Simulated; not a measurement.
**NH₄+ (singlet): the correlation ladder at scale of all distances = 1.965, cc-pVDZ**

How much of the correlation energy of NH₄+ (singlet) does each wave-function method recover here?

The runs use an electronic-structure code, Gaussian basis; cc-pVDZ, core rule «outside noble gas», up to 1 orbitals frozen.

To be run: UHF; CCSD(T) on RHF; CCSD(T) on UHF; BCCD(T) on RHF; CISD; CCSDT(Q) on RHF; CCSDT(Q) on UHF; CASSCF and MRCISD+Q, 2 electrons in 2 orbitals; CASSCF and NEVPT2, 2 electrons in 2 orbitals; CASSCF and MRCISD+Q, 8 electrons in 8 orbitals; CASSCF and NEVPT2, 8 electrons in 8 orbitals.

14 further runs of the same task are left out: 1 for a mislabelled method, 1 for a known fault of the program, 10 that didn't finish, 2 set aside as unsound or not needed.

## (1) The geometry

The geometry derives from a PBE0/def2-TZVP stationary point (not a proven minimum). All distances are scaled together.

5 atoms, charge 1, spin multiplicity 1.

Atoms are counted from 1 here; the program's logs count them from 0.

No contacts short enough for the rule that draws bonds.

In the tables R marks a restricted determinant and U an unrestricted one; 'pair' is the active space of 2 electrons in 2 orbitals; 'valence' is the active space of 8 electrons in 8 orbitals; energies count from the table's Hartree-Fock row.

## (2) UHF

Contents of in.yaml:

```yaml
crystal:
  periodic: [false, false, false]
  atoms:
    - {symbol: N, position_ang: [0.000000, 0.000000, 0.000000]}
    - {symbol: H, position_ang: [1.160024, 1.163874, 1.159770]}
    - {symbol: H, position_ang: [-1.165090, -1.155904, 1.162659]}
    - {symbol: H, position_ang: [-1.157351, 1.158559, -1.167734]}
    - {symbol: H, position_ang: [1.162417, -1.166529, -1.154695]}
basis:
  gaussian: {orbitals: cc-pVDZ}
total_charge: 1
magnetization: {spin_polarized: true, initial_magnetization: 0}
hamiltonian: {xc: hf}
output: {orbitals: {seedname: orbitals}}
```

On the command line:

```sh
> dft run in.yaml --threads 1 --pin off --events-out ev --progress --plain --max-ram 2393MiB
```

Log:

```text
Functional definition: HF
  name "HF"
  cite "Fock, Z. Phys. 61, 126 (1930) doi:10.1007/BF01340294"
  parent pbe
  exchange = exact_x
  correlation = 0
310 factors; integrals over basis functions are off by at most 8.7e-4 eV
mean field evaluation 1: about -1498.6847 eV, gradient 5.9e1 eV
mean field evaluation 2: about -1498.6859 eV, gradient 5.9e1 eV
mean field evaluation 4: about -1517.2787 eV, gradient 1.2e1 eV
mean field evaluation 8: about -1518.1113 eV, gradient 2.1e-1 eV
mean field evaluation 16: about -1518.1115 eV, gradient 3.9e-5 eV
mean field evaluation 32: about -1520.0128 eV, gradient 3.9e0 eV
mean field evaluation 64: about -1522.5700 eV, gradient 1.1e0 eV
mean field evaluation 96: about -1518.7187 eV, gradient 9.5e0 eV
mean field evaluation 128: about -1519.9951 eV, gradient 1.3e0 eV
mean field evaluation 160: about -1514.9091 eV, gradient 4.2e0 eV
mean field evaluation 192: about -1520.0228 eV, gradient 5.2e0 eV
mean field evaluation 224: about -1512.8483 eV, gradient 7.5e0 eV
mean field evaluation 256: about -1516.8670 eV, gradient 5.2e0 eV
mean field evaluation 288: about -1516.6174 eV, gradient 1.4e1 eV
mean field evaluation 320: about -1522.0369 eV, gradient 4.5e0 eV
mean field -1522.66328356 eV, -55.9568435725 hartree, gradient 1.9e-5 eV, S^2 2.501500; 13 other end points of the search recorded, 0 dependent functions left out
reference -1522.66328356 eV, -55.9568435725 hartree; 5, 5 occupied and 29, 29 virtual orbitals, 310 factors
Total energy: -1522.66328356 eV, -55.9568435725 hartree
```

It took 0.66 s on 1 thread of Intel Xeon Platinum 8375C at 2.90GHz, shared host.

From the report: ⟨S²⟩ of the determinant 2.501 (pure singlet: 0.00). The determinant is far from a pure spin state, so its energy mixes those of several spin states (harmless only where they are near-degenerate, as at dissociation).

The unrestricted solution breaks the spin symmetry, so the restricted determinant is unstable here.

## (3) CCSD(T) on RHF

in.yaml, as its differences from that of step 2:

```diff
@@ -11,4 +11,3 @@
 total_charge: 1
-magnetization: {spin_polarized: true, initial_magnetization: 0}
-hamiltonian: {xc: hf}
-output: {orbitals: {seedname: orbitals}}
+magnetization: {spin_polarized: false}
+correlation: {method: ccsd_t, electrons: outside_noble_gas}
```

Same command.

Log, cut to the lines that bear on the results:

```text
Functional definition: HF
  name "HF"
  cite "Fock, Z. Phys. 61, 126 (1930) doi:10.1007/BF01340294"
  parent pbe
[...]
310 factors; integrals over basis functions are off by at most 8.7e-4 eV
[...]
mean field -1518.11152418 eV, -55.7895695007 hartree, gradient 2.4e-6 eV, S^2 0.000000; 5 other end points of the search recorded, 0 dependent functions left out; unrestricted orbitals would lower it
determinant -1518.11152418 eV, -55.7895695007 hartree, with singles and doubles -1527.40750948 eV, -56.1311906594 hartree
determinant -1512.95688277 eV, -55.6001399228 hartree, with singles and doubles -1524.90499200 eV, -56.0392248382 hartree
determinant -1518.11152418 eV, -55.7895695007 hartree, with singles and doubles -1527.30768946 eV, -56.1275223415 hartree
[...]
unrestricted determinant -1522.66328405 eV, -55.9568435908 hartree, S^2 2.5015
1 core orbitals not correlated: weight in the atoms' cores, before any rotation towards them, 1.000 or more for the frozen orbitals, at most 0.000 for the correlated occupied ones
reference -1518.11152418 eV, -55.7895695007 hartree; 4, 4 occupied and 29, 29 virtual orbitals, 310 factors
second order -8.82402759 eV of doubles, -0.00000000 eV of singles
cycle   1  -9.19719406 eV  change   -1.0e-3 eV  update   4.5e-3
[...]
cycle   8  -9.21722302 eV  change    5.8e-6 eV  update   3.2e-6
perturbative correction -0.81381548 eV, -0.0299071671 hartree
Total energy: -1528.14256268 eV, -56.1582033663 hartree
```

Wall time 1 s (1 thread of Intel Xeon Platinum 8375C at 2.90GHz, shared host).

From the report: correlation -10.0310 eV; T1 0.038; largest double amplitude 0.22.

## (4) CCSD(T) on UHF

in.yaml, as its differences from that of step 3:

```diff
@@ -11,3 +11,3 @@
 total_charge: 1
-magnetization: {spin_polarized: false}
+magnetization: {spin_polarized: true, initial_magnetization: 0}
 correlation: {method: ccsd_t, electrons: outside_noble_gas}
```

The command is unchanged.

Log, cut to the lines that bear on the results:

```text
Functional definition: HF
  name "HF"
  cite "Fock, Z. Phys. 61, 126 (1930) doi:10.1007/BF01340294"
  parent pbe
[...]
310 factors; integrals over basis functions are off by at most 8.7e-4 eV
[...]
mean field -1522.66328407 eV, -55.9568435913 hartree, gradient 2.7e-6 eV, S^2 2.501500; 20 other end points of the search recorded, 0 dependent functions left out
determinant -1522.66328407 eV, -55.9568435913 hartree, with singles and doubles -1526.72849482 eV, -56.1062373310 hartree
determinant -1522.60690965 eV, -55.9547718695 hartree, with singles and doubles -1526.95308063 eV, -56.1144907071 hartree
determinant -1522.48172772 eV, -55.9501715184 hartree, with singles and doubles -1526.72461404 eV, -56.1060947150 hartree
determinant -1521.92449866 eV, -55.9296937282 hartree, with singles and doubles -1526.96524785 eV, -56.1149378443 hartree
[...]
determinant -1519.76452496 eV, -55.8503161589 hartree, with singles and doubles -1525.09505276 eV, -56.0462094422 hartree
determinant -1519.63944299 eV, -55.8457194812 hartree, with singles and doubles -1523.70947324 eV, -55.9952903343 hartree
determinant -1519.45839677 eV, -55.8390661553 hartree, with singles and doubles -1525.41428630 eV, -56.0579410586 hartree
1 core orbitals not correlated: weight in the atoms' cores, before any rotation towards them, 1.000 or more for the frozen orbitals, at most 0.000 for the correlated occupied ones
reference -1521.92449866 eV, -55.9296937282 hartree; 4, 4 occupied and 29, 29 virtual orbitals, 310 factors
second order -2.75475931 eV of doubles, -0.00000000 eV of singles
cycle   1  -5.35700270 eV  change   -2.0e-6 eV  update   5.4e-6
[...]
cycle   7  -5.35701775 eV  change   -2.5e-6 eV  update   4.4e-7
perturbative correction -0.66239022 eV, -0.0243423917 hartree
WARN: the results are in doubt because among natural orbitals full CI differs from the method by -0.095 eV
Total energy: -1527.94390664 eV, -56.1509028913 hartree
In doubt: among natural orbitals full CI differs from the method by -0.095 eV
```

It took 9.5 s on 1 thread of Intel Xeon Platinum 8375C at 2.90GHz, shared host.

From the report: ⟨S²⟩ of the determinant 2.356 (pure singlet: 0.00); correlation -6.0194 eV; T1 0.201; largest double amplitude 0.26. The determinant is far from a pure spin state, so its energy mixes those of several spin states (harmless only where they are near-degenerate, as at dissociation). Mind the lines of doubt at the end of the log.

## (5) BCCD(T) on RHF

in.yaml, as its differences from that of step 4:

```diff
@@ -11,3 +11,3 @@
 total_charge: 1
-magnetization: {spin_polarized: true, initial_magnetization: 0}
-correlation: {method: ccsd_t, electrons: outside_noble_gas}
+magnetization: {spin_polarized: false}
+correlation: {method: bccd_t, electrons: outside_noble_gas}
```

The command is unchanged.

Log, cut to the lines that bear on the results:

```text
Functional definition: HF
  name "HF"
  cite "Fock, Z. Phys. 61, 126 (1930) doi:10.1007/BF01340294"
  parent pbe
[...]
310 factors; integrals over basis functions are off by at most 8.7e-4 eV
[...]
mean field -1518.11152418 eV, -55.7895695007 hartree, gradient 2.4e-6 eV, S^2 0.000000; 5 other end points of the search recorded, 0 dependent functions left out; unrestricted orbitals would lower it
determinant -1518.11152418 eV, -55.7895695007 hartree, with singles and doubles -1527.40750948 eV, -56.1311906594 hartree
determinant -1512.95688277 eV, -55.6001399228 hartree, with singles and doubles -1524.90499200 eV, -56.0392248382 hartree
determinant -1518.11152418 eV, -55.7895695007 hartree, with singles and doubles -1527.30768946 eV, -56.1275223415 hartree
[...]
unrestricted determinant -1522.66328405 eV, -55.9568435908 hartree, S^2 2.5015
1 core orbitals not correlated: weight in the atoms' cores, before any rotation towards them, 1.000 or more for the frozen orbitals, at most 0.000 for the correlated occupied ones
reference -1518.11152418 eV, -55.7895695007 hartree; 4, 4 occupied and 29, 29 virtual orbitals, 310 factors
second order -8.82402759 eV of doubles, -0.00000000 eV of singles
cycle   1  -9.09503331 eV  change    1.0e-1 eV  update   4.1e-2
[...]
cycle  10  -9.17228052 eV  change   -6.9e-6 eV  update   3.8e-6
perturbative correction -0.86880757 eV, -0.0319280894 hartree
Total energy: -1528.15261228 eV, -56.1585726822 hartree
```

Run time: 1.1 s. Hardware: 1 thread of Intel Xeon Platinum 8375C at 2.90GHz, shared host.

From the report: correlation -10.0411 eV; largest double amplitude 0.22.

## (6) CISD

in.yaml, as its differences from that of step 5:

```diff
@@ -11,3 +11,2 @@
 total_charge: 1
-magnetization: {spin_polarized: false}
-correlation: {method: bccd_t, electrons: outside_noble_gas}
+correlation: {active_space: {ras: {orbitals: [4, 0, 29], electrons: 8, max_holes: 2, max_particles: 2}, fixed_orbitals: true}}
```

Launched as before.

Log:

```text
Functional definition: HF
  name "HF"
  cite "Fock, Z. Phys. 61, 126 (1930) doi:10.1007/BF01340294"
  parent pbe
  exchange = exact_x
  correlation = 0
310 factors; integrals over basis functions are off by at most 8.7e-4 eV
mean field evaluation 1: about -1498.6847 eV, gradient 8.3e1 eV
mean field evaluation 2: about -1498.6859 eV, gradient 8.3e1 eV
mean field evaluation 4: about -1517.2787 eV, gradient 1.7e1 eV
mean field evaluation 8: about -1518.1113 eV, gradient 3.0e-1 eV
mean field evaluation 16: about -1505.1715 eV, gradient 4.0e1 eV
mean field evaluation 32: about -1512.9434 eV, gradient 1.1e0 eV
mean field evaluation 64: about -1502.1684 eV, gradient 8.7e0 eV
mean field evaluation 96: about -1518.0117 eV, gradient 2.1e0 eV
mean field -1518.11152418 eV, -55.7895695007 hartree, gradient 2.4e-6 eV, S^2 0.000000; 5 other end points of the search recorded, 0 dependent functions left out
reference -1518.11152418 eV, -55.7895695007 hartree; 5, 5 occupied and 29, 29 virtual orbitals, 310 factors
state -1525.88429836 eV, -56.0752136832 hartree
Total energy: -1525.88429836 eV, -56.0752136832 hartree
```

It took 0.66 s on 1 thread of Intel Xeon Platinum 8375C at 2.90GHz, shared host.

From the report: 4,835 determinants.

## (7) CCSDT(Q) on RHF

in.yaml, as its differences from that of step 6:

```diff
@@ -11,2 +11,3 @@
 total_charge: 1
-correlation: {active_space: {ras: {orbitals: [4, 0, 29], electrons: 8, max_holes: 2, max_particles: 2}, fixed_orbitals: true}}
+magnetization: {spin_polarized: false}
+correlation: {method: ccsdt_q, electrons: outside_noble_gas}
```

Same command.

Log, cut to the lines that bear on the results:

```text
Functional definition: HF
  name "HF"
  cite "Fock, Z. Phys. 61, 126 (1930) doi:10.1007/BF01340294"
  parent pbe
[...]
601 factors; integrals over basis functions are off by at most 1.7e-7 eV
[...]
mean field -1518.11157025 eV, -55.7895711937 hartree, gradient 2.4e-6 eV, S^2 0.000000; 5 other end points of the search recorded, 0 dependent functions left out; unrestricted orbitals would lower it
determinant -1518.11157025 eV, -55.7895711937 hartree, with singles and doubles -1527.40760809 eV, -56.1311942832 hartree
determinant -1512.95698707 eV, -55.6001437558 hartree, with singles and doubles -1524.90506151 eV, -56.0392273929 hartree
determinant -1518.11157025 eV, -55.7895711937 hartree, with singles and doubles -1527.30773303 eV, -56.1275239426 hartree
[...]
unrestricted determinant -1522.66333358 eV, -55.9568454108 hartree, S^2 2.5015
1 core orbitals not correlated: weight in the atoms' cores, before any rotation towards them, 1.000 or more for the frozen orbitals, at most 0.000 for the correlated occupied ones
reference -1518.11157025 eV, -55.7895711937 hartree; 4, 4 occupied and 29, 29 virtual orbitals, 601 factors
second order -8.82413947 eV of doubles, -0.00000000 eV of singles
cycle   1  -7.53723706 eV  change     1.3e0 eV  update   2.3e-1
[...]
cycle  21  -9.98332178 eV  change   -4.5e-7 eV  update   1.5e-7
perturbative correction -0.12510138 eV, -0.0045973909 hartree
Total energy: -1528.21999341 eV, -56.1610488931 hartree
```

It took 2.7 s on 1 thread of Intel Xeon Platinum 8375C at 2.90GHz, shared host.

From the report: correlation -10.1084 eV; T1 0.044; largest double amplitude 0.23.

## (8) CCSDT(Q) on UHF

in.yaml, as its differences from that of step 7:

```diff
@@ -11,3 +11,3 @@
 total_charge: 1
-magnetization: {spin_polarized: false}
+magnetization: {spin_polarized: true, initial_magnetization: 0}
 correlation: {method: ccsdt_q, electrons: outside_noble_gas}
```

Launched as before.

Log, cut to the lines that bear on the results:

```text
Functional definition: HF
  name "HF"
  cite "Fock, Z. Phys. 61, 126 (1930) doi:10.1007/BF01340294"
  parent pbe
[...]
601 factors; integrals over basis functions are off by at most 1.7e-7 eV
[...]
mean field -1522.66333358 eV, -55.9568454109 hartree, gradient 2.3e-6 eV, S^2 2.501498; 23 other end points of the search recorded, 0 dependent functions left out
determinant -1522.66333358 eV, -55.9568454109 hartree, with singles and doubles -1526.72851929 eV, -56.1062382302 hartree
determinant -1522.60692807 eV, -55.9547725465 hartree, with singles and doubles -1526.95312218 eV, -56.1144922342 hartree
determinant -1522.48174978 eV, -55.9501723294 hartree, with singles and doubles -1526.72465520 eV, -56.1060962276 hartree
determinant -1521.92460010 eV, -55.9296974563 hartree, with singles and doubles -1526.96528493 eV, -56.1149392069 hartree
[...]
determinant -1519.76462192 eV, -55.8503197221 hartree, with singles and doubles -1525.09504524 eV, -56.0462091659 hartree
determinant -1519.63953535 eV, -55.8457228753 hartree, with singles and doubles -1523.70948861 eV, -55.9952908991 hartree
determinant -1519.45845858 eV, -55.8390684268 hartree, with singles and doubles -1525.41434067 eV, -56.0579430568 hartree
1 core orbitals not correlated: weight in the atoms' cores, before any rotation towards them, 1.000 or more for the frozen orbitals, at most 0.000 for the correlated occupied ones
reference -1521.92460011 eV, -55.9296974565 hartree; 4, 4 occupied and 29, 29 virtual orbitals, 601 factors
second order -2.75476500 eV of doubles, -0.00000000 eV of singles
cycle   1  -3.15850945 eV  change   -4.0e-1 eV  update   1.4e-1
[...]
cycle   2  -6.18973595 eV  change    1.7e-8 eV  update   1.0e-7
perturbative correction -0.19429644 eV, -0.0071402626 hartree
WARN: the results are in doubt because among natural orbitals full CI differs from the method by +0.083 eV
Total energy: -1528.30863250 eV, -56.1643063196 hartree
In doubt: among natural orbitals full CI differs from the method by +0.083 eV
```

It took 29 s on 1 thread of Intel Xeon Platinum 8375C at 2.90GHz, shared host; peak memory 0.3 GiB.

From the report: ⟨S²⟩ of the determinant 2.356 (pure singlet: 0.00); correlation -6.3840 eV; T1 0.247; largest double amplitude 0.33. The determinant is far from a pure spin state, so its energy mixes those of several spin states (harmless only where they are near-degenerate, as at dissociation). Mind the lines of doubt at the end of the log.

## (9) CASSCF and MRCISD+Q, 2 electrons in 2 orbitals

in.yaml, as its differences from that of step 8:

```diff
@@ -11,3 +11,2 @@
 total_charge: 1
-magnetization: {spin_polarized: true, initial_magnetization: 0}
-correlation: {method: ccsdt_q, electrons: outside_noble_gas}
+correlation: {method: fic_mrcisd_q, electrons: outside_noble_gas, active_space: {window: {electrons: 2, orbitals: 2}}}
```

The command is unchanged.

Log, cut to the lines that bear on the results:

```text
Functional definition: HF
  name "HF"
  cite "Fock, Z. Phys. 61, 126 (1930) doi:10.1007/BF01340294"
  parent pbe
[...]
310 factors; integrals over basis functions are off by at most 8.7e-4 eV
[...]
mean field -1518.11152418 eV, -55.7895695007 hartree, gradient 2.4e-6 eV, S^2 0.000000; 5 other end points of the search recorded, 0 dependent functions left out; unrestricted orbitals would lower it
reference -1518.11152418 eV, -55.7895695007 hartree; 5, 5 occupied and 29, 29 virtual orbitals, 310 factors
state -1520.06957130 eV, -55.8615264050 hartree
contracted CI cycle   1: correlation 0.00000000 eV, 0.0000000000 hartree, residual 1.96e1 eV
contracted CI cycle   2: correlation -5.75127181 eV, -0.2113553406 hartree, residual 5.32e0 eV
contracted CI cycle   3: correlation -6.39219598 eV, -0.2349088694 hartree, residual 2.18e0 eV
[...]
contracted CI cycle   8: correlation -6.56905400 eV, -0.2414082819 hartree, residual 4.09e-2 eV
contracted CI cycle   9: correlation -6.56909534 eV, -0.2414098010 hartree, residual 2.03e-2 eV
contracted CI cycle  10: correlation -6.56910567 eV, -0.2414101807 hartree, residual 9.35e-3 eV
contracted CI cycle  11: correlation -6.56910791 eV, -0.2414102628 hartree, residual 4.30e-3 eV
contracted CI cycle  12: correlation -6.56910833 eV, -0.2414102785 hartree, residual 1.89e-3 eV
contracted CI cycle  13: correlation -6.56910844 eV, -0.2414102824 hartree, residual 9.71e-4 eV
contracted CI cycle  14: correlation -6.56910846 eV, -0.2414102833 hartree, residual 4.30e-4 eV
contracted CI cycle  15: correlation -6.56910847 eV, -0.2414102834 hartree, residual 1.49e-4 eV
state -1519.20291511 eV, -55.8296773776 hartree; corrected -1527.56724453 eV, -56.1370608142 hartree
state -1520.06957130 eV, -55.8615264050 hartree; corrected -1528.00823804 eV, -56.1532670268 hartree
Total energy: -1528.00823804 eV, -56.1532670268 hartree
```

It took 0.81 s on 1 thread of Intel Xeon Platinum 8375C at 2.90GHz, shared host.

From the report: 4 determinants; active occupations 1.70, 0.30.

## (10) CASSCF and NEVPT2, 2 electrons in 2 orbitals

in.yaml, as its differences from that of step 9:

```diff
@@ -11,2 +11,2 @@
 total_charge: 1
-correlation: {method: fic_mrcisd_q, electrons: outside_noble_gas, active_space: {window: {electrons: 2, orbitals: 2}}}
+correlation: {method: sc_nevpt2, electrons: outside_noble_gas, active_space: {window: {electrons: 2, orbitals: 2}}}
```

Same command.

Log, cut to the lines that bear on the results:

```text
Functional definition: HF
  name "HF"
  cite "Fock, Z. Phys. 61, 126 (1930) doi:10.1007/BF01340294"
  parent pbe
[...]
310 factors; integrals over basis functions are off by at most 8.7e-4 eV
[...]
mean field -1518.11152418 eV, -55.7895695007 hartree, gradient 2.4e-6 eV, S^2 0.000000; 5 other end points of the search recorded, 0 dependent functions left out; unrestricted orbitals would lower it
reference -1518.11152418 eV, -55.7895695007 hartree; 5, 5 occupied and 29, 29 virtual orbitals, 310 factors
state -1520.06957130 eV, -55.8615264050 hartree
state -1520.06957130 eV, -55.8615264050 hartree; corrected -1526.73322439 eV, -56.1064111394 hartree
state -1519.20291511 eV, -55.8296773776 hartree
state -1519.20291511 eV, -55.8296773776 hartree; corrected -1525.64902070 eV, -56.0665673886 hartree
state -1520.06957130 eV, -55.8615264050 hartree; corrected -1526.73322439 eV, -56.1064111394 hartree
Total energy: -1526.73322439 eV, -56.1064111394 hartree
```

Run time: 0.54 s. Hardware: 1 thread of Intel Xeon Platinum 8375C at 2.90GHz, shared host.

From the report: 4 determinants; active occupations 1.70, 0.30.

(Continued in part 2 of 2.)
